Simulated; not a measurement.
# B₂H (quartet): correlated methods under varied settings

Aim: run B₂H (quartet) at one geometry under a spread of methods and options, and see what each costs and gives.

Method: the settings change from run to run; program: unnamed code, Gaussian basis.

16 further runs of the same task are left out: 9 that didn't finish, 7 set aside as unsound or not needed.

### Step 1. What is computed

The geometry is a PBE0/def2-TZVP stationary point (not a proven minimum).

3 atoms, charge 0, spin multiplicity 4.

Atoms are counted from 1 here; the program's logs count them from 0.

Bond lengths: B1–B2 1.520 Å, B1–H3 1.178 Å. Angles: B2–B1–H3 180.0°.

### Step 2. NEVPT2(5,6)/cc-pVDZ

Contents of in.yaml:

```yaml
crystal:
  periodic: [false, false, false]
  atoms:
    - {symbol: B, position_ang: [0.000000, 0.000000, 0.114060]}
    - {symbol: B, position_ang: [0.000000, 0.000000, -1.406367]}
    - {symbol: H, position_ang: [0.000000, 0.000000, 1.292307]}
basis:
  gaussian: {orbitals: cc-pVDZ}
magnetization: {spin_polarized: false, initial_magnetization: 3}
correlation: {method: sc_nevpt2, electrons: outside_noble_gas, active_space: {window: {electrons: 5, orbitals: 6}}}
scf: {lower_state_search: light}
output: {forces: true}
```

Command:

```sh
> dft run in.yaml --threads 1 --pin off --events-out ev --progress --plain --max-ram 2393MiB
```

What it wrote:

```text
Functional definition: HF
  name "HF"
  cite "Fock, Z. Phys. 61, 126 (1930) doi:10.1007/BF01340294"
  parent pbe
  exchange = exact_x
  correlation = 0
308 factors; integrals over basis functions are off by at most 1.3e-3 eV
mean field evaluation 1: about -1353.5411 eV, gradient 1.0e1 eV
mean field evaluation 2: about -1353.5440 eV, gradient 1.0e1 eV
mean field evaluation 4: about -1354.9865 eV, gradient 1.2e0 eV
mean field evaluation 8: about -1355.0276 eV, gradient 1.1e-3 eV
mean field -1355.02759200 eV, -49.7963455351 hartree, gradient 1.6e-6 eV, S^2 3.750000; 0 other end points of the search recorded, 0 dependent functions left out
reference -1355.02759200 eV, -49.7963455351 hartree; 7, 4 occupied and 26, 29 virtual orbitals, 308 factors
state -1355.61683972 eV, -49.8179999897 hartree
state -1355.61683972 eV, -49.8179999897 hartree; corrected -1357.85664371 eV, -49.9003112682 hartree
the calculation of the forces begins
WARN: the results are in doubt because the forces break the atoms' symmetry
Total energy: -1357.85664371 eV, -49.9003112682 hartree
Atom 0 at     0.000000     0.000000     0.114060 Å, force     0.000006     0.124924     0.548284 eV/Å
Atom 1 at     0.000000     0.000000    -1.406367 Å, force    -0.000003    -0.054542    -0.827582 eV/Å
Atom 2 at     0.000000     0.000000     1.292307 Å, force    -0.000003    -0.070382     0.279299 eV/Å
Dipole moment:    -0.000000    -0.008826     0.123765 e Å
In doubt: the forces break the atoms' symmetry
```

Run time: 1.4 s. Hardware: 1 thread of Intel Xeon Platinum 8259CL at 2.50GHz, shared host.

From the report: 90 determinants; active occupations 1.98, 1.00, 0.99, 0.99, 0.02, 0.02. Mind the lines of doubt at the end of the log.

### Step 3. CCSD on UHF/6-31G

Contents of in.yaml:

```yaml
crystal:
  periodic: [false, false, false]
  atoms:
    - {symbol: B, position_ang: [0.000000, 0.000000, 0.114060]}
    - {symbol: B, position_ang: [0.000000, 0.000000, -1.406367]}
    - {symbol: H, position_ang: [0.000000, 0.000000, 1.292307]}
basis:
  gaussian: {orbitals: 6-31G}
magnetization: {spin_polarized: true, initial_magnetization: 3}
correlation: {method: ccsd, electrons: all}
```

The command is unchanged.

What it wrote:

```text
Functional definition: HF
  name "HF"
  cite "Fock, Z. Phys. 61, 126 (1930) doi:10.1007/BF01340294"
  parent pbe
  exchange = exact_x
  correlation = 0
284 factors; integrals over basis functions are off by at most 2.3e-4 eV
mean field evaluation 1: about -1353.1280 eV, gradient 8.6e0 eV
mean field evaluation 2: about -1353.1367 eV, gradient 8.6e0 eV
mean field evaluation 4: about -1354.4823 eV, gradient 1.5e0 eV
mean field evaluation 8: about -1354.5557 eV, gradient 1.1e-1 eV
mean field evaluation 16: about -1354.5276 eV, gradient 8.1e-1 eV
mean field -1354.55601219 eV, -49.7790152971 hartree, gradient 2.0e-6 eV, S^2 3.755455; 0 other end points of the search recorded, 0 dependent functions left out
reference -1354.55601219 eV, -49.7790152971 hartree; 7, 4 occupied and 13, 16 virtual orbitals, 284 factors
second order -1.79574618 eV of doubles, -0.00000000 eV of singles
cycle   1  -2.15269842 eV  change   -3.6e-1 eV  update   5.3e-2
cycle   2  -2.31990557 eV  change   -1.7e-1 eV  update   2.5e-2
cycle   3  -2.33967705 eV  change   -2.0e-2 eV  update   9.3e-3
cycle   4  -2.34347775 eV  change   -3.8e-3 eV  update   3.2e-3
cycle   5  -2.34361266 eV  change   -1.3e-4 eV  update   1.0e-3
cycle   6  -2.34346000 eV  change    1.5e-4 eV  update   2.8e-4
cycle   7  -2.34360356 eV  change   -1.4e-4 eV  update   7.6e-5
cycle   8  -2.34356538 eV  change    3.8e-5 eV  update   2.4e-5
cycle   9  -2.34356103 eV  change    4.3e-6 eV  update   9.1e-6
Total energy: -1356.89957323 eV, -49.8651395766 hartree
```

It took 0.33 s on 1 thread of Intel Xeon Platinum 8259CL at 2.50GHz, shared host.

From the report: ⟨S²⟩ of the determinant 3.755 (pure quartet: 3.75); correlation -2.3436 eV; T1 0.014; largest double amplitude 0.10.

### Step 4. CCSDT/STO-3G

Contents of in.yaml:

```yaml
crystal:
  periodic: [false, false, false]
  atoms:
    - {symbol: B, position_ang: [0.000000, 0.000000, 0.114060]}
    - {symbol: B, position_ang: [0.000000, 0.000000, -1.406367]}
    - {symbol: H, position_ang: [0.000000, 0.000000, 1.292307]}
basis:
  gaussian: {orbitals: STO-3G, point_charges: [{charge: -0.50, position_ang: [4.943, 0.869, -0.346]}]}
magnetization: {spin_polarized: false, initial_magnetization: 3}
hamiltonian: {xc: {name: B3LYP}}
correlation: {method: ccsdt, electrons: valence}
```

Same command.

What it wrote:

```text
Functional definition: B3LYP
  name "B3LYP"
  cite "Stephens, Devlin, Chabalowski & Frisch, J. Phys. Chem. 98, 11623 (1994) doi:10.1021/j100096a001"
  cite "Becke, Phys. Rev. A 38, 3098 (1988) doi:10.1103/PhysRevA.38.3098"
  cite "Lee, Yang & Parr, Phys. Rev. B 37, 785 (1988) doi:10.1103/PhysRevB.37.785"
  cite "Vosko, Wilk & Nusair, Can. J. Phys. 58, 1200 (1980) doi:10.1139/p80-159"
  parameter a0 = 0.2
  parameter ax = 0.72
  parameter ac = 0.81
  exchange = (1 - a0 - ax)*slater_x + ax*b88_x + a0*exact_x
  correlation = (1 - ac)*vwn_rpa_c + ac*lyp_c
167 factors; integrals over basis functions are off by at most 3.6e-8 eV
mean field evaluation 1: about -1344.8242 eV, gradient 3.1e0 eV
mean field evaluation 2: about -1344.7945 eV, gradient 3.0e0 eV
mean field evaluation 4: about -1344.9546 eV, gradient 8.0e-1 eV
mean field evaluation 8: about -1344.9582 eV, gradient 6.1e-3 eV
mean field -1344.95817790 eV, -49.4263013923 hartree, gradient 1.4e-6 eV, S^2 3.750000; 0 other end points of the search recorded, 0 dependent functions left out
mean field evaluation 16: about -1335.8845 eV, gradient 4.2e0 eV
mean field evaluation 32: about -1336.2898 eV, gradient 1.2e-1 eV
2 core orbitals not correlated: weight in the atoms' cores, before any rotation towards them, 1.000 or more for the frozen orbitals, at most 0.000 for the correlated occupied ones
reference -1336.17673198 eV, -49.1035892070 hartree; 5, 2 occupied and 4, 7 virtual orbitals, 167 factors
second order -1.54129894 eV of doubles, -0.04848727 eV of singles
cycle   1  -1.96609064 eV  change   -3.8e-1 eV  update   5.4e-2
cycle   2  -2.16377605 eV  change   -2.0e-1 eV  update   2.4e-2
cycle   3  -2.18588518 eV  change   -2.2e-2 eV  update   7.3e-3
cycle   4  -2.19127574 eV  change   -5.4e-3 eV  update   2.9e-3
cycle   5  -2.19176426 eV  change   -4.9e-4 eV  update   1.2e-3
cycle   6  -2.19162013 eV  change    1.4e-4 eV  update   3.5e-4
cycle   7  -2.19174422 eV  change   -1.2e-4 eV  update   1.2e-4
cycle   8  -2.19176287 eV  change   -1.9e-5 eV  update   4.1e-5
cycle   9  -2.19174161 eV  change    2.1e-5 eV  update   1.3e-5
cycle  10  -2.19175000 eV  change   -8.4e-6 eV  update   4.7e-6
cycle  11  -2.19175044 eV  change   -4.3e-7 eV  update   1.7e-6
cycle  12  -2.19174955 eV  change    8.9e-7 eV  update   6.5e-7
cycle  13  -2.19174949 eV  change    6.1e-8 eV  update   2.0e-7
Total energy: -1338.36848146 eV, -49.1841345150 hartree
```

Wall time 0.6 s (1 thread of Intel Xeon Platinum 8259CL at 2.50GHz, shared host).

From the report: correlation -2.1917 eV; T1 0.013; largest double amplitude 0.14. The orbitals are Kohn-Sham ones, so correlation energy and T1 don't compare with those on Hartree-Fock orbitals.

### Step 5. MP2 on UHF/def2-SVP

Contents of in.yaml:

```yaml
crystal:
  periodic: [false, false, false]
  atoms:
    - {symbol: B, position_ang: [0.000000, 0.000000, 0.114060]}
    - {symbol: B, position_ang: [0.000000, 0.000000, -1.406367]}
    - {symbol: H, position_ang: [0.000000, 0.000000, 1.292307]}
basis:
  gaussian: {orbitals: def2-SVP, point_charges: [{charge: -0.50, position_ang: [2.782, 0.119, -0.707]}]}
magnetization: {spin_polarized: true, initial_magnetization: 3}
correlation: {method: mp2, electrons: all}
```

Same command.

What it wrote:

```text
Functional definition: HF
  name "HF"
  cite "Fock, Z. Phys. 61, 126 (1930) doi:10.1007/BF01340294"
  parent pbe
  exchange = exact_x
  correlation = 0
341 factors; integrals over basis functions are off by at most 1.3e-3 eV
mean field evaluation 1: about -1352.4697 eV, gradient 9.0e0 eV
mean field evaluation 2: about -1352.4739 eV, gradient 9.0e0 eV
mean field evaluation 4: about -1353.7882 eV, gradient 1.5e0 eV
mean field evaluation 8: about -1353.8704 eV, gradient 1.1e-1 eV
mean field -1353.87079145 eV, -49.7538338992 hartree, gradient 1.2e-6 eV, S^2 3.754903; 0 other end points of the search recorded, 0 dependent functions left out
reference -1353.87079145 eV, -49.7538338992 hartree; 7, 4 occupied and 26, 29 virtual orbitals, 341 factors
second order -2.86826066 eV of doubles, -0.00000000 eV of singles
Total energy: -1356.73905212 eV, -49.8592405345 hartree
```

Run time: 0.18 s. Hardware: 1 thread of Intel Xeon Platinum 8259CL at 2.50GHz, shared host.

From the report: ⟨S²⟩ of the determinant 3.755 (pure quartet: 3.75).

### Step 6. CCSD(T) on UHF/STO-3G

Contents of in.yaml:

```yaml
crystal:
  periodic: [false, false, false]
  atoms:
    - {symbol: B, position_ang: [0.000000, 0.000000, 0.114060]}
    - {symbol: B, position_ang: [0.000000, 0.000000, -1.406367]}
    - {symbol: H, position_ang: [0.000000, 0.000000, 1.292307]}
basis:
  gaussian: {orbitals: STO-3G}
magnetization: {spin_polarized: true, initial_magnetization: 3}
correlation: {method: ccsd_t, electrons: all, diis_vectors: 4}
output: {forces: true}
```

Launched as before.

What it wrote:

```text
Functional definition: HF
  name "HF"
  cite "Fock, Z. Phys. 61, 126 (1930) doi:10.1007/BF01340294"
  parent pbe
  exchange = exact_x
  correlation = 0
137 factors; integrals over basis functions are off by at most 2.4e-4 eV
mean field evaluation 1: about -1334.7051 eV, gradient 8.9e0 eV
mean field evaluation 2: about -1334.7122 eV, gradient 8.8e0 eV
mean field evaluation 4: about -1336.2335 eV, gradient 1.3e0 eV
mean field evaluation 8: about -1336.2866 eV, gradient 4.6e-4 eV
mean field evaluation 16: about -1336.2377 eV, gradient 1.3e0 eV
mean field evaluation 32: about -1336.2395 eV, gradient 6.4e-1 eV
a density is far from that of the atoms, so the factors are made again for it
144 factors; integrals over basis functions are off by at most 1.4e-5 eV
mean field evaluation 64: about -1336.2903 eV, gradient 1.2e-1 eV
mean field -1336.28618620 eV, -49.1076115754 hartree, gradient 1.3e-6 eV, S^2 3.755188; 4 other end points of the search recorded, 0 dependent functions left out
reference -1336.28618620 eV, -49.1076115754 hartree; 7, 4 occupied and 4, 7 virtual orbitals, 144 factors
second order -1.51199494 eV of doubles, -0.00000000 eV of singles
cycle   1  -1.87993485 eV  change   -3.7e-1 eV  update   5.4e-2
cycle   2  -2.06561747 eV  change   -1.9e-1 eV  update   2.5e-2
cycle   3  -2.08834863 eV  change   -2.3e-2 eV  update   8.8e-3
cycle   4  -2.09224831 eV  change   -3.9e-3 eV  update   3.0e-3
cycle   5  -2.09158863 eV  change    6.6e-4 eV  update   7.2e-4
cycle   6  -2.09177907 eV  change   -1.9e-4 eV  update   2.3e-4
cycle   7  -2.09181199 eV  change   -3.3e-5 eV  update   7.2e-5
cycle   8  -2.09182651 eV  change   -1.5e-5 eV  update   2.4e-5
cycle   9  -2.09181053 eV  change    1.6e-5 eV  update   9.6e-6
cycle  10  -2.09179869 eV  change    1.2e-5 eV  update   4.1e-6
cycle  11  -2.09179495 eV  change    3.7e-6 eV  update   2.0e-6
cycle  12  -2.09179424 eV  change    7.2e-7 eV  update   6.2e-7
perturbative correction -0.01934234 eV, -0.0007108178 hartree
the calculation of the forces begins
Total energy: -1338.39732277 eV, -49.1851944135 hartree
Atom 0 at     0.000000     0.000000     0.114060 Å, force    -0.000000    -0.000000    -1.323493 eV/Å
Atom 1 at     0.000000     0.000000    -1.406367 Å, force    -0.000000    -0.000000     1.443140 eV/Å
Atom 2 at     0.000000     0.000000     1.292307 Å, force    -0.000000    -0.000000    -0.119647 eV/Å
Dipole moment:     0.000000    -0.000000    -0.059923 e Å
```

Run time: 0.39 s. Hardware: 1 thread of Intel Xeon Platinum 8259CL at 2.50GHz, shared host.

From the report: ⟨S²⟩ of the determinant 3.755 (pure quartet: 3.75); correlation -2.1111 eV; T1 0.011; largest double amplitude 0.14.

### Step 7. CCSDT(Q)/B on UHF/def2-SVP

in.yaml, as its differences from that of step 6:

```diff
@@ -7,5 +7,6 @@
 basis:
-  gaussian: {orbitals: STO-3G}
+  gaussian: {orbitals: def2-SVP}
 magnetization: {spin_polarized: true, initial_magnetization: 3}
-correlation: {method: ccsd_t, electrons: all, diis_vectors: 4}
-output: {forces: true}
+correlation: {method: ccsdt_q_b, electrons: valence}
+accuracy: high
+scf: {lower_state_search: off}
```

Same command.

What it wrote:

```text
Functional definition: HF
  name "HF"
  cite "Fock, Z. Phys. 61, 126 (1930) doi:10.1007/BF01340294"
  parent pbe
  exchange = exact_x
  correlation = 0
these checks for a lower state are left out or cut short: stability, starts, cluster_reference, orbital_swaps, neighbouring_geometries, increment
651 factors; integrals over basis functions are off by at most 3.4e-9 eV
mean field evaluation 1: about -1352.4335 eV, gradient 8.9e0 eV
mean field evaluation 2: about -1352.4376 eV, gradient 8.9e0 eV
mean field evaluation 4: about -1353.7451 eV, gradient 1.5e0 eV
mean field evaluation 8: about -1353.8258 eV, gradient 1.0e-1 eV
mean field -1353.82613145 eV, -49.7521926743 hartree, gradient 1.8e-8 eV, S^2 3.754697; 0 other end points of the search recorded, 0 dependent functions left out
2 core orbitals not correlated: weight in the atoms' cores, before any rotation towards them, 1.000 or more for the frozen orbitals, at most 0.000 for the correlated occupied ones
reference -1353.82613145 eV, -49.7521926743 hartree; 5, 2 occupied and 26, 29 virtual orbitals, 651 factors
second order -2.76169464 eV of doubles, -0.00000000 eV of singles
cycle   1  -3.23284391 eV  change   -4.7e-1 eV  update   6.1e-2
cycle   2  -3.53525293 eV  change   -3.0e-1 eV  update   3.0e-2
cycle   3  -3.55971435 eV  change   -2.4e-2 eV  update   1.3e-2
cycle   4  -3.56661660 eV  change   -6.9e-3 eV  update   6.8e-3
cycle   5  -3.56842721 eV  change   -1.8e-3 eV  update   2.5e-3
cycle   6  -3.56813547 eV  change    2.9e-4 eV  update   1.1e-3
cycle   7  -3.56848115 eV  change   -3.5e-4 eV  update   4.0e-4
cycle   8  -3.56865187 eV  change   -1.7e-4 eV  update   1.5e-4
cycle   9  -3.56856575 eV  change    8.6e-5 eV  update   6.5e-5
cycle  10  -3.56853407 eV  change    3.2e-5 eV  update   2.9e-5
cycle  11  -3.56854572 eV  change   -1.2e-5 eV  update   1.3e-5
cycle  12  -3.56855928 eV  change   -1.4e-5 eV  update   6.4e-6
cycle  13  -3.56856425 eV  change   -5.0e-6 eV  update   2.1e-6
cycle  14  -3.56856316 eV  change    1.1e-6 eV  update   8.5e-7
cycle  15  -3.56856205 eV  change    1.1e-6 eV  update   3.6e-7
cycle  16  -3.56856184 eV  change    2.1e-7 eV  update   1.4e-7
cycle  17  -3.56856178 eV  change    6.0e-8 eV  update   6.4e-8
cycle  18  -3.56856180 eV  change   -1.8e-8 eV  update   3.3e-8
cycle  19  -3.56856182 eV  change   -2.3e-8 eV  update   2.2e-8
cycle  20  -3.56856186 eV  change   -3.6e-8 eV  update   2.1e-8
cycle  21  -3.56856188 eV  change   -1.6e-8 eV  update   8.2e-9
cycle  22  -3.56856188 eV  change   -7.2e-9 eV  update   3.3e-9
cycle  23  -3.56856188 eV  change  -9.1e-10 eV  update   1.3e-9
cycle  24  -3.56856188 eV  change   2.8e-10 eV  update  5.3e-10
perturbative correction -0.00546188 eV, -0.0002007205 hartree
Total energy: -1357.40015521 eV, -49.8835356251 hartree
Checks for a lower state left out: stability, starts, cluster_reference, orbital_swaps, neighbouring_geometries, increment
```

Run time: 6 s. Hardware: 1 thread of Intel Xeon Platinum 8259CL at 2.50GHz, shared host.

From the report: ⟨S²⟩ of the determinant 3.755 (pure quartet: 3.75); correlation -3.5740 eV; T1 0.022; largest double amplitude 0.09.

### Step 8. All runs side by side

 † marks a result that the program doubts.

```
                                                  level         correlated  functions  energy (eV)    time
                                  NEVPT2(5,6)/cc-pVDZ †  outside noble gas         33   -1357.8566   1.4 s
                                      CCSD on UHF/6-31G                all         20   -1356.8996  0.33 s
CCSDT/STO-3G (beside a point charge, on B3LYP orbitals)            valence         11   -1338.3685   0.6 s
            MP2 on UHF/def2-SVP (beside a point charge)                all         33   -1356.7391  0.18 s
                                  CCSD(T) on UHF/STO-3G                all         11   -1338.3973  0.39 s
                             CCSDT(Q)/B on UHF/def2-SVP            valence         33   -1357.4002     6 s
```

### Step 9. Outcome

```
quantity                                                value
    runs                                                    6
quickest  MP2 on UHF/def2-SVP (beside a point charge), 0.18 s
 slowest                      CCSDT(Q)/B on UHF/def2-SVP, 6 s
```

What this shows: Total energies in different bases, with other cores or another treatment of relativity can't be set against each other. CCSDT(Q)/B on UHF/def2-SVP took 34 times as long as MP2 on UHF/def2-SVP (beside a point charge); the jobs differ in more than the method.
